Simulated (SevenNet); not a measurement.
# Chalcopyrite ZnSiP2

The numbers are results of the machine-learned potential SevenNet-l3i5 (trained on PBE and PBE+U data), not measurements.

Cell (relaxed at this level):

```yaml
crystal:
  lattice:
    - [-2.70861, 2.70861, 5.27652]
    - [2.70861, -2.70861, 5.27652]
    - [2.70861, 2.70861, -5.27652]
  atoms:
    - { symbol: Zn, position: [0.00000, 0.00000, 0.00000] }
    - { symbol: Zn, position: [0.75000, 0.25000, 0.50000] }
    - { symbol: Si, position: [0.50000, 0.50000, 0.00000] }
    - { symbol: Si, position: [0.25000, 0.75000, 0.50000] }
    - { symbol: P, position: [0.87500, 0.85642, 0.48142] }
    - { symbol: P, position: [0.14358, 0.62500, 0.01858] }
    - { symbol: P, position: [0.37500, 0.39358, 0.51858] }
    - { symbol: P, position: [0.60642, 0.12500, 0.98142] }
```

For chalcopyrite ZnSiP2, the lattice constant a is 5.417 Å. The c axis length is 10.553 Å.

Measured, for comparison: lattice constant a 5.399 Å, lattice parameter c 10.450 Å (293 K, no zero-point or thermal correction; as tabulated in Martinez et al. (2015), arXiv:1506.05371). Computed (rounded) less measured: lattice constant a +0.3 %, lattice parameter c +1.0 %.

A machine-learned potential is trained on density-functional data: it inherits that level's misses and adds fitting errors of its own.
